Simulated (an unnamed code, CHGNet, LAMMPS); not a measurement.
# Ladder of methods for the elastic constant C11 of hcp Zn

Reference value: 177 GPa (measured, 0 K, extrapolated to 0 K; zero-point effects included; as tabulated in Galib et al. (2023), arXiv:2209.08184).

Task: What do Lennard-Jones jacobson2022, CHGNet 0.3.0, LDA, PBE, PBE-D3(BJ) give, and how far is each from the reference?

Result: 
```tsv
level (code)	value (GPa)	cell (Å³/atom)	difference (%)
Lennard-Jones jacobson2022 (LAMMPS)	207	14.86	+16.9
CHGNet 0.3.0	95.7	15.36	-46
LDA (unnamed code)	242	13.62	+37
PBE (unnamed code)	177	15.24	0.0
PBE-D3(BJ) (unnamed code)	206	14.30	+16.4
```

Leaving aside Lennard-Jones jacobson2022 (its cell has the wrong shape, see below): Of the ranked levels PBE (0.0 %) comes nearest. Among them CHGNet 0.3.0 (-46 %) misses by most. Within 20 %: PBE, PBE-D3(BJ).

The measured value isn't corrected to a static lattice, so vibrations enter the comparison.  Lennard-Jones jacobson2022: the cell relaxes to the ideal close-packed c/a, as expected of such a pair potential, and misses the stretched c axis of real zinc that the first-principles cells show. Its C11 thus belongs to a differently shaped cell. PBE-D3(BJ): the dispersion coefficients are held fixed in the derivatives. Each level is taken at its own relaxed cell. The unnamed code's density-functional and Hartree–Fock values are scalar-relativistic unless marked +SOC, with PAW data made under PBE.

Empirical potentials (Lennard-Jones jacobson2022) are fitted to chosen data: where that held the value shown, agreement is built in, and what lay outside the fit can be far off. Machine-learned potentials (CHGNet 0.3.0) are trained on DFT data: a solid inside that data is no test of them.

Differences are worked out from the printed values.

The unnamed code is a program for electronic structure.
